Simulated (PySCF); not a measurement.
# C2H2Cl2: core binding energies at several levels of theory, part 2 of 3

PySCF 2.14.0. Atoms count from 0.

**7. Core holes by ΔSCF: PBE, X2C**

The job: settings as JSON, then the geometry in Å.

```
{"job": {"kind": "xps", "xc": "PBE"}, "charge": 0, "multiplicity": 1}
Cl     1.290423     0.534227    -0.039533
C      0.210407    -0.793100     0.011065
C     -1.117799    -0.686543     0.077608
Cl    -1.971247     0.796912     0.123575
H      0.685080    -1.776211    -0.014891
H     -1.743187    -1.581254     0.107030
```

Method: delta-SCF UKS PBE, pcX-2 on the ionised atom, pcseg-1 elsewhere, spin-free X2C.

The program printed:

```text
ground state, core basis on atom 0 (Cl), 116 functions
  cycle   1  E = -1000.00651970  |g| = 2.24e-01
  cycle   2  E = -1000.00940768  |g| = 2.04e-01
  cycle   3  E = -1000.01949868  |g| = 5.23e-02
  cycle   4  E = -1000.01975821  |g| = 3.83e-02
  cycle   5  E = -1000.02015001  |g| = 9.55e-03
  cycle   6  E = -1000.02016715  |g| = 4.19e-03
  cycle   7  E = -1000.02017463  |g| = 7.25e-04
  cycle   8  E = -1000.02017257  |g| = 1.02e-04
  E(ground) = -1000.02033002 Eh
hole in Cl 1s of atom 0
  cycle   1  E = -894.95702153  |g| = 5.56e+00
  cycle   2  E = -893.40496515  |g| = 2.82e+00
  cycle   3  E = -889.48678253  |g| = 2.85e+00
  cycle   4  E = -896.03049893  |g| = 5.47e-01
  cycle   5  E = -895.75727620  |g| = 9.13e-01
  cycle   6  E = -896.19682392  |g| = 1.26e-01
  cycle   7  E = -896.20377156  |g| = 8.62e-02
  cycle   8  E = -896.20716863  |g| = 2.33e-02
  cycle   9  E = -896.20743285  |g| = 5.58e-03
  cycle  10  E = -896.20744567  |g| = 8.87e-04
  cycle  11  E = -896.20744654  |g| = 1.61e-04
  E(ion) = -896.20757560 Eh   <S^2> = 0.7509   hole on atom = 1.000   binding energy = 2824.889 eV
hole in Cl 2p of atom 0
  cycle   1  E = -991.97437709  |g| = 1.67e+00
  cycle   2  E = -990.11764603  |g| = 2.01e+00
  cycle   3  E = -991.57649586  |g| = 1.10e+00
  cycle   4  E = -992.38429918  |g| = 3.05e-01
  cycle   5  E = -992.40460125  |g| = 2.42e-01
  cycle   6  E = -992.42959307  |g| = 8.59e-02
  cycle   7  E = -992.43351733  |g| = 2.08e-02
  cycle   8  E = -992.43373514  |g| = 4.67e-03
  cycle   9  E = -992.43374684  |g| = 6.91e-04
  cycle  10  E = -992.43374723  |g| = 2.08e-04
  E(ion) = -992.43384975 Eh   <S^2> = 0.7516   hole on atom = 1.001   binding energy = 206.439 eV
  2p3/2 = 205.690 eV   2p1/2 = 207.362 eV
ground state, core basis on atom 1 (C), 105 functions
  cycle   1  E = -999.83421682  |g| = 7.34e-02
  cycle   2  E = -999.83384602  |g| = 4.29e-02
  cycle   3  E = -999.83337690  |g| = 5.97e-02
  cycle   4  E = -999.83428836  |g| = 1.05e-02
  cycle   5  E = -999.83432275  |g| = 1.38e-03
  cycle   6  E = -999.83432449  |g| = 2.35e-04
  E(ground) = -999.83469250 Eh
hole in C 1s of atom 1
  cycle   1  E = -988.55175396  |g| = 1.53e+00
  cycle   2  E = -985.81656425  |g| = 2.75e+00
  cycle   3  E = -988.91272861  |g| = 5.56e-01
  cycle   4  E = -988.89605025  |g| = 6.03e-01
  cycle   5  E = -989.11115902  |g| = 1.72e-01
  cycle   6  E = -989.12086863  |g| = 9.92e-02
  cycle   7  E = -989.12637531  |g| = 2.34e-02
  cycle   8  E = -989.12677798  |g| = 5.22e-03
  cycle   9  E = -989.12679755  |g| = 1.37e-03
  cycle  10  E = -989.12679864  |g| = 4.76e-04
  E(ion) = -989.12715285 Eh   <S^2> = 0.7718   hole on atom = 1.000   binding energy = 291.367 eV
```

Wall time 3.3 s (1 thread of Arm Neoverse V2, shared host); peak memory 0.41 GiB.

Binding energies by hole, beside the orbital energy of the ground state; the difference holds orbital relaxation and, for a density functional, its self-interaction error:

| hole | stands for | environment | ΔSCF (eV; 2p as the shell's mean) | −ε (eV) | ⟨S²⟩ | measured (eV) |
| --- | --- | --- | --- | --- | --- | --- |
| Cl1s on Cl0 | Cl0, Cl3 | chlorine bonded to C | 2824.89 | 2749.0 | 0.751 | – |
| Cl2p on Cl0 | Cl0, Cl3 | chlorine bonded to C | 206.25 | 190.7 | 0.752 | – |
| C1s on C1 | C1, C2 | alkene CH | 291.37 | 271.1 | 0.772 | 292.27 |

Measured: gas; Wang, Chong, Molecules 2025, 30, 2887 (The role of exchange energy in modeling core-electron binding energies of strongly polar bonds).

Each hole run stands for the others of its class of like atoms.

With the spin-orbit splitting: Cl0 2p3/2 205.69, 2p1/2 207.36 eV. The table gives each 2p level as the mean over the whole 2p shell (two parts 2p3/2, one part 2p1/2), which differs a little from the single hole in the log.

**8. X-ray photoelectron lines: TPSS, X2C**

Same as in step 7 but for these lines:

```diff
@@ -1,2 +1,2 @@
-{"job": {"kind": "xps", "xc": "PBE"}, "charge": 0, "multiplicity": 1}
+{"job": {"kind": "xps", "xc": "TPSS"}, "charge": 0, "multiplicity": 1}
 Cl     1.290423     0.534227    -0.039533
```

Level: delta-SCF UKS TPSS, pcX-2 on the ionised atom, pcseg-1 elsewhere, spin-free X2C.

The program printed:

```text
ground state, core basis on atom 0 (Cl), 116 functions
  cycle   1  E = -1000.52845902  |g| = 2.55e-01
  cycle   2  E = -1000.53152275  |g| = 1.91e-01
  cycle   3  E = -1000.53914926  |g| = 7.90e-02
  cycle   4  E = -1000.54022613  |g| = 4.32e-02
  cycle   5  E = -1000.54071244  |g| = 1.22e-02
  cycle   6  E = -1000.54074388  |g| = 5.11e-03
  cycle   7  E = -1000.54075234  |g| = 6.56e-04
  cycle   8  E = -1000.54075335  |g| = 7.08e-05
  E(ground) = -1000.54152146 Eh
hole in Cl 1s of atom 0
  cycle   1  E = -895.38096859  |g| = 5.54e+00
  cycle   2  E = -894.02755036  |g| = 2.72e+00
  cycle   3  E = -890.48969383  |g| = 2.64e+00
  cycle   4  E = -896.45378417  |g| = 5.43e-01
  cycle   5  E = -896.27476327  |g| = 8.01e-01
  cycle   6  E = -896.62140356  |g| = 1.09e-01
  cycle   7  E = -896.62644938  |g| = 7.45e-02
  cycle   8  E = -896.62903337  |g| = 1.78e-02
  cycle   9  E = -896.62919134  |g| = 3.45e-03
  cycle  10  E = -896.62919737  |g| = 8.35e-04
  cycle  11  E = -896.62919748  |g| = 1.07e-04
  E(ion) = -896.62992098 Eh   <S^2> = 0.7510   hole on atom = 1.000   binding energy = 2827.579 eV
hole in Cl 2p of atom 0
  cycle   1  E = -992.49697479  |g| = 1.66e+00
  cycle   2  E = -990.86864033  |g| = 1.93e+00
  cycle   3  E = -992.21095875  |g| = 1.02e+00
  cycle   4  E = -992.91047669  |g| = 2.95e-01
  cycle   5  E = -992.93396275  |g| = 2.10e-01
  cycle   6  E = -992.95305581  |g| = 7.40e-02
  cycle   7  E = -992.95598927  |g| = 1.76e-02
  cycle   8  E = -992.95614855  |g| = 3.83e-03
  cycle   9  E = -992.95615564  |g| = 6.26e-04
  cycle  10  E = -992.95615375  |g| = 1.93e-04
  E(ion) = -992.95687309 Eh   <S^2> = 0.7518   hole on atom = 1.001   binding energy = 206.389 eV
  2p3/2 = 205.646 eV   2p1/2 = 207.313 eV
ground state, core basis on atom 1 (C), 105 functions
  cycle   1  E = -1000.35751850  |g| = 4.29e-01
  cycle   2  E = -1000.35718295  |g| = 4.33e-02
  cycle   3  E = -1000.35532937  |g| = 9.36e-02
  cycle   4  E = -1000.35761985  |g| = 9.62e-03
  cycle   5  E = -1000.35764628  |g| = 1.48e-03
  cycle   6  E = -1000.35764637  |g| = 2.56e-04
  E(ground) = -1000.35930602 Eh
hole in C 1s of atom 1
  cycle   1  E = -989.04177590  |g| = 1.53e+00
  cycle   2  E = -986.89609546  |g| = 2.56e+00
  cycle   3  E = -989.44786366  |g| = 5.24e-01
  cycle   4  E = -989.43348882  |g| = 5.66e-01
  cycle   5  E = -989.61073223  |g| = 1.53e-01
  cycle   6  E = -989.62049426  |g| = 5.57e-02
  cycle   7  E = -989.62215445  |g| = 1.88e-02
  cycle   8  E = -989.62243447  |g| = 3.77e-03
  cycle   9  E = -989.62244896  |g| = 1.37e-03
  cycle  10  E = -989.62245199  |g| = 7.40e-04
  cycle  11  E = -989.62245143  |g| = 1.36e-04
  E(ion) = -989.62410667 Eh   <S^2> = 0.7773   hole on atom = 1.000   binding energy = 292.120 eV
```

Run time: 5.5 s. Hardware: 1 thread of Arm Neoverse V2, shared host; peak memory 0.41 GiB.

Binding energies by hole, beside the orbital energy of the ground state; the difference holds orbital relaxation and, for a density functional, its self-interaction error:

| hole | stands for | environment | ΔSCF (eV; 2p as the shell's mean) | −ε (eV) | ⟨S²⟩ | measured (eV) |
| --- | --- | --- | --- | --- | --- | --- |
| Cl1s on Cl0 | Cl0, Cl3 | chlorine bonded to C | 2827.58 | 2757.9 | 0.751 | – |
| Cl2p on Cl0 | Cl0, Cl3 | chlorine bonded to C | 206.20 | 191.4 | 0.752 | – |
| C1s on C1 | C1, C2 | alkene CH | 292.12 | 273.9 | 0.777 | 292.27 |

Measured: gas; Wang, Chong, Molecules 2025, 30, 2887 (The role of exchange energy in modeling core-electron binding energies of strongly polar bonds).

Each hole run stands for the others of its class of like atoms.

With the spin-orbit splitting: Cl0 2p3/2 205.65, 2p1/2 207.31 eV. The table gives each 2p level as the mean over the whole 2p shell (two parts 2p3/2, one part 2p1/2), which differs a little from the single hole in the log.

**9. Core holes by ΔSCF: HF, X2C**

Same as in step 8 but for these lines:

```diff
@@ -1,2 +1,2 @@
-{"job": {"kind": "xps", "xc": "TPSS"}, "charge": 0, "multiplicity": 1}
+{"job": {"kind": "xps", "xc": "HF"}, "charge": 0, "multiplicity": 1}
 Cl     1.290423     0.534227    -0.039533
```

Level: delta-SCF UKS HF, pcX-2 on the ionised atom, pcseg-1 elsewhere, spin-free X2C.

The program printed:

```text
ground state, core basis on atom 0 (Cl), 116 functions
  cycle   1  E = -998.44667210  |g| = 4.91e-01
  cycle   2  E = -998.50403181  |g| = 3.00e-01
  cycle   3  E = -998.52724530  |g| = 4.69e-02
  cycle   4  E = -998.52850048  |g| = 1.06e-02
  cycle   5  E = -998.52857529  |g| = 3.62e-03
  cycle   6  E = -998.52858549  |g| = 1.20e-03
  cycle   7  E = -998.52858636  |g| = 4.96e-04
  E(ground) = -998.52858636 Eh
hole in Cl 1s of atom 0
  cycle   1  E = -893.29908395  |g| = 5.42e+00
  cycle   2  E = -894.38849038  |g| = 1.15e+00
  cycle   3  E = -894.50917416  |g| = 1.19e-01
  cycle   4  E = -894.51290463  |g| = 3.10e-02
  cycle   5  E = -894.51337223  |g| = 7.47e-03
  cycle   6  E = -894.51343604  |g| = 3.51e-03
  cycle   7  E = -894.51345196  |g| = 1.12e-03
  cycle   8  E = -894.51345413  |g| = 5.71e-04
  cycle   9  E = -894.51345451  |g| = 1.95e-04
  E(ion) = -894.51345451 Eh   <S^2> = 0.7528   hole on atom = 1.000   binding energy = 2830.396 eV
hole in Cl 2p of atom 0
  cycle   1  E = -990.48102099  |g| = 1.63e+00
  cycle   2  E = -990.87585941  |g| = 5.59e-01
  cycle   3  E = -990.92784183  |g| = 4.18e-02
  cycle   4  E = -990.92899826  |g| = 2.42e-02
  cycle   5  E = -990.92937308  |g| = 8.64e-03
  cycle   6  E = -990.92950994  |g| = 4.15e-03
  cycle   7  E = -990.92954097  |g| = 1.83e-03
  cycle   8  E = -990.92954774  |g| = 1.18e-03
  cycle   9  E = -990.92955233  |g| = 9.07e-04
  cycle  10  E = -990.92955628  |g| = 8.32e-04
  cycle  11  E = -990.92956112  |g| = 7.95e-04
  cycle  12  E = -990.92957800  |g| = 6.63e-04
  cycle  13  E = -990.92960921  |g| = 3.24e-04
  cycle  14  E = -990.92960999  |g| = 9.85e-05
  E(ion) = -990.92960999 Eh   <S^2> = 0.7737   hole on atom = 1.001   binding energy = 206.779 eV
  2p3/2 = 206.213 eV   2p1/2 = 207.819 eV
ground state, core basis on atom 1 (C), 105 functions
  cycle   1  E = -998.34857719  |g| = 3.20e-02
  cycle   2  E = -998.34876121  |g| = 7.70e-03
  cycle   3  E = -998.34877913  |g| = 3.88e-03
  cycle   4  E = -998.34878368  |g| = 7.24e-04
  cycle   5  E = -998.34878406  |g| = 2.34e-04
  E(ground) = -998.34878406 Eh
hole in C 1s of atom 1
  cycle   1  E = -987.02304597  |g| = 1.50e+00
  cycle   2  E = -987.25205650  |g| = 1.00e+00
  cycle   3  E = -987.59531094  |g| = 1.45e-01
  cycle   4  E = -987.60672197  |g| = 3.66e-02
  cycle   5  E = -987.60846616  |g| = 2.22e-02
  cycle   6  E = -987.61001500  |g| = 1.56e-02
  cycle   7  E = -987.61114655  |g| = 1.25e-02
  cycle   8  E = -987.61191273  |g| = 8.70e-03
  cycle   9  E = -987.61262543  |g| = 3.85e-03
  cycle  10  E = -987.61270017  |g| = 1.63e-03
  cycle  11  E = -987.61271211  |g| = 7.57e-04
  cycle  12  E = -987.61271412  |g| = 3.17e-04
  E(ion) = -987.61271412 Eh   <S^2> = 0.9699   hole on atom = 1.000   binding energy = 292.143 eV
```

It took 4.1 s on 1 thread of Arm Neoverse V2, shared host; peak memory 0.41 GiB.

The holes in one table. −ε is the ground-state orbital energy:

| hole | stands for | environment | ΔSCF (eV; 2p as the shell's mean) | −ε (eV) | ⟨S²⟩ | measured (eV) |
| --- | --- | --- | --- | --- | --- | --- |
| Cl1s on Cl0 | Cl0, Cl3 | chlorine bonded to C | 2830.40 | 2863.4 | 0.753 | – |
| Cl2p on Cl0 | Cl0, Cl3 | chlorine bonded to C | 206.75 | 219.0 | 0.774 | – |
| C1s on C1 | C1, C2 | alkene CH | 292.14 (doubtful) | 308.2 | 0.970 | 292.27 |

Measured: gas; Wang, Chong, Molecules 2025, 30, 2887 (The role of exchange energy in modeling core-electron binding energies of strongly polar bonds).

Each hole run stands for the others of its class of like atoms.

Doubtful: the ion did not converge, its hole moved, or its ⟨S²⟩ is well above 0.75.

With the spin-orbit splitting: Cl0 2p3/2 206.21, 2p1/2 207.82 eV. The table gives each 2p level as the mean over the whole 2p shell (two parts 2p3/2, one part 2p1/2), which differs a little from the single hole in the log.

**10. Core holes by ΔSCF: CAM-B3LYP, X2C**

Same as in step 9 but for these lines:

```diff
@@ -1,2 +1,2 @@
-{"job": {"kind": "xps", "xc": "HF"}, "charge": 0, "multiplicity": 1}
+{"job": {"kind": "xps", "xc": "CAM-B3LYP"}, "charge": 0, "multiplicity": 1}
 Cl     1.290423     0.534227    -0.039533
```

Level: delta-SCF UKS CAM-B3LYP, pcX-2 on the ionised atom, pcseg-1 elsewhere, spin-free X2C.

The program printed:

```text
ground state, core basis on atom 0 (Cl), 116 functions
  cycle   1  E = -1000.44080416  |g| = 3.26e-01
  cycle   2  E = -1000.44199253  |g| = 3.52e-01
  cycle   3  E = -1000.47256459  |g| = 2.92e-02
  cycle   4  E = -1000.47282220  |g| = 8.74e-03
  cycle   5  E = -1000.47284917  |g| = 2.01e-03
  cycle   6  E = -1000.47284962  |g| = 5.22e-04
  cycle   7  E = -1000.47285087  |g| = 2.07e-04
  E(ground) = -1000.47275049 Eh
hole in Cl 1s of atom 0
  cycle   1  E = -895.32093834  |g| = 5.52e+00
  cycle   2  E = -896.09501804  |g| = 1.94e+00
  cycle   3  E = -896.49435842  |g| = 4.36e-01
  cycle   4  E = -896.54771137  |g| = 1.64e-01
  cycle   5  E = -896.56019169  |g| = 4.55e-02
  cycle   6  E = -896.56110188  |g| = 7.21e-03
  cycle   7  E = -896.56112485  |g| = 3.26e-03
  cycle   8  E = -896.56113332  |g| = 6.55e-04
  cycle   9  E = -896.56113324  |g| = 2.04e-04
  E(ion) = -896.56104110 Eh   <S^2> = 0.7512   hole on atom = 1.000   binding energy = 2827.582 eV
hole in Cl 2p of atom 0
  cycle   1  E = -992.41089550  |g| = 1.66e+00
  cycle   2  E = -992.63375008  |g| = 1.03e+00
  cycle   3  E = -992.85721258  |g| = 1.28e-01
  cycle   4  E = -992.86207306  |g| = 8.82e-02
  cycle   5  E = -992.86584070  |g| = 1.32e-02
  cycle   6  E = -992.86592312  |g| = 3.76e-03
  cycle   7  E = -992.86592981  |g| = 1.34e-03
  cycle   8  E = -992.86593399  |g| = 4.23e-04
  E(ion) = -992.86581976 Eh   <S^2> = 0.7524   hole on atom = 1.001   binding energy = 206.995 eV
  2p3/2 = 206.280 eV   2p1/2 = 207.938 eV
ground state, core basis on atom 1 (C), 105 functions
  cycle   1  E = -1000.28811260  |g| = 4.60e-02
  cycle   2  E = -1000.28813550  |g| = 1.54e-02
  cycle   3  E = -1000.28814359  |g| = 1.39e-02
  cycle   4  E = -1000.28818985  |g| = 1.05e-03
  cycle   5  E = -1000.28819044  |g| = 2.96e-04
  E(ground) = -1000.28808833 Eh
hole in C 1s of atom 1
  cycle   1  E = -988.96862988  |g| = 1.52e+00
  cycle   2  E = -988.43337192  |g| = 1.76e+00
  cycle   3  E = -989.50476589  |g| = 2.88e-01
  cycle   4  E = -989.54074183  |g| = 8.88e-02
  cycle   5  E = -989.54476823  |g| = 3.32e-02
  cycle   6  E = -989.54530600  |g| = 6.91e-03
  cycle   7  E = -989.54539504  |g| = 3.95e-03
  cycle   8  E = -989.54545325  |g| = 2.30e-03
  cycle   9  E = -989.54547655  |g| = 1.23e-03
  cycle  10  E = -989.54548192  |g| = 3.81e-04
  E(ion) = -989.54537474 Eh   <S^2> = 0.7788   hole on atom = 1.000   binding energy = 292.324 eV
```

Run time: 7.5 s. Hardware: 1 thread of Arm Neoverse V2, shared host; peak memory 0.45 GiB.

The holes in one table. −ε is the ground-state orbital energy:

| hole | stands for | environment | ΔSCF (eV; 2p as the shell's mean) | −ε (eV) | ⟨S²⟩ | measured (eV) |
| --- | --- | --- | --- | --- | --- | --- |
| Cl1s on Cl0 | Cl0, Cl3 | chlorine bonded to C | 2827.58 | 2774.5 | 0.751 | – |
| Cl2p on Cl0 | Cl0, Cl3 | chlorine bonded to C | 206.83 | 198.7 | 0.752 | – |
| C1s on C1 | C1, C2 | alkene CH | 292.32 | 281.2 | 0.779 | 292.27 |

Measured: gas; Wang, Chong, Molecules 2025, 30, 2887 (The role of exchange energy in modeling core-electron binding energies of strongly polar bonds).

Each hole run stands for the others of its class of like atoms.

With the spin-orbit splitting: Cl0 2p3/2 206.28, 2p1/2 207.94 eV. The table gives each 2p level as the mean over the whole 2p shell (two parts 2p3/2, one part 2p1/2), which differs a little from the single hole in the log.

**11. Core holes by ΔSCF: SCAN, X2C**

Same as in step 10 but for these lines:

```diff
@@ -1,2 +1,2 @@
-{"job": {"kind": "xps", "xc": "CAM-B3LYP"}, "charge": 0, "multiplicity": 1}
+{"job": {"kind": "xps", "basis": "pcX-1"}, "charge": 0, "multiplicity": 1}
 Cl     1.290423     0.534227    -0.039533
```

Method: delta-SCF UKS SCAN, pcX-1 on the ionised atom, pcseg-1 elsewhere, spin-free X2C.

The program printed:

```text
ground state, core basis on atom 0 (Cl), 96 functions
  cycle   1  E = -1000.49924433  |g| = 2.10e-01
  cycle   2  E = -1000.50464113  |g| = 1.51e-01
  cycle   3  E = -1000.51010486  |g| = 3.88e-02
  cycle   4  E = -1000.51029719  |g| = 2.29e-02
  cycle   5  E = -1000.51043888  |g| = 4.99e-03
  cycle   6  E = -1000.51044147  |g| = 2.05e-03
  cycle   7  E = -1000.51044247  |g| = 6.63e-04
  cycle   8  E = -1000.51044292  |g| = 4.44e-05
  E(ground) = -1000.50553253 Eh
hole in Cl 1s of atom 0
  cycle   1  E = -895.28875355  |g| = 5.47e+00
  cycle   2  E = -895.17511971  |g| = 2.33e+00
  cycle   3  E = -895.14695648  |g| = 1.50e+00
  cycle   4  E = -896.41890016  |g| = 4.44e-01
  cycle   5  E = -896.46563397  |g| = 3.38e-01
  cycle   6  E = -896.52211604  |g| = 5.19e-02
  cycle   7  E = -896.52326087  |g| = 3.15e-02
  cycle   8  E = -896.52382466  |g| = 8.58e-03
  cycle   9  E = -896.52386409  |g| = 1.69e-03
  cycle  10  E = -896.52386571  |g| = 4.63e-04
  E(ion) = -896.52646969 Eh   <S^2> = 0.7525   hole on atom = 1.000   binding energy = 2829.414 eV
hole in Cl 2p of atom 0
  cycle   1  E = -992.42252322  |g| = 1.70e+00
  cycle   2  E = -992.11281618  |g| = 1.41e+00
  cycle   3  E = -992.56654096  |g| = 6.76e-01
  cycle   4  E = -992.84179799  |g| = 2.60e-01
  cycle   5  E = -992.87328935  |g| = 7.79e-02
  cycle   6  E = -992.87630719  |g| = 3.31e-02
  cycle   7  E = -992.87689752  |g| = 1.06e-02
  cycle   8  E = -992.87695911  |g| = 2.68e-03
  cycle   9  E = -992.87696186  |g| = 5.70e-04
  cycle  10  E = -992.87696230  |g| = 2.15e-04
  E(ion) = -992.87971695 Eh   <S^2> = 0.7513   hole on atom = 1.001   binding energy = 207.509 eV
  2p3/2 = 206.893 eV   2p1/2 = 208.536 eV
ground state, core basis on atom 1 (C), 84 functions
  cycle   1  E = -1000.33209841  |g| = 2.68e-02
  cycle   2  E = -1000.33172707  |g| = 4.29e-02
  cycle   3  E = -1000.33219492  |g| = 1.07e-02
  cycle   4  E = -1000.33222465  |g| = 2.81e-03
  cycle   5  E = -1000.33222562  |g| = 8.96e-04
  cycle   6  E = -1000.33222804  |g| = 1.86e-04
  E(ground) = -1000.34055243 Eh
hole in C 1s of atom 1
  cycle   1  E = -989.01107587  |g| = 1.51e+00
  cycle   2  E = -987.43331539  |g| = 2.26e+00
  cycle   3  E = -989.42443693  |g| = 5.31e-01
  cycle   4  E = -989.48742012  |g| = 4.20e-01
  cycle   5  E = -989.58067969  |g| = 1.51e-01
  cycle   6  E = -989.59152154  |g| = 3.01e-02
  cycle   7  E = -989.59214028  |g| = 1.32e-02
  cycle   8  E = -989.59233180  |g| = 6.07e-03
  cycle   9  E = -989.59241901  |g| = 3.87e-03
  cycle  10  E = -989.59245329  |g| = 2.05e-03
  cycle  11  E = -989.59245701  |g| = 5.84e-04
  cycle  12  E = -989.59245752  |g| = 1.50e-04
  E(ion) = -989.59668237 Eh   <S^2> = 0.8100   hole on atom = 1.000   binding energy = 292.356 eV
```

Wall time 3.9 s (1 thread of Arm Neoverse V2, shared host); peak memory 0.45 GiB.

The holes in one table. −ε is the ground-state orbital energy:

| hole | stands for | environment | ΔSCF (eV; 2p as the shell's mean) | −ε (eV) | ⟨S²⟩ | measured (eV) |
| --- | --- | --- | --- | --- | --- | --- |
| Cl1s on Cl0 | Cl0, Cl3 | chlorine bonded to C | 2829.41 | 2764.3 | 0.752 | – |
| Cl2p on Cl0 | Cl0, Cl3 | chlorine bonded to C | 207.44 | 194.0 | 0.751 | – |
| C1s on C1 | C1, C2 | alkene CH | 292.36 | 275.7 | 0.810 | 292.27 |

Measured: gas; Wang, Chong, Molecules 2025, 30, 2887 (The role of exchange energy in modeling core-electron binding energies of strongly polar bonds).

Each hole run stands for the others of its class of like atoms.

With the spin-orbit splitting: Cl0 2p3/2 206.89, 2p1/2 208.54 eV. The table gives each 2p level as the mean over the whole 2p shell (two parts 2p3/2, one part 2p1/2), which differs a little from the single hole in the log.

[end of part 2 of 3]
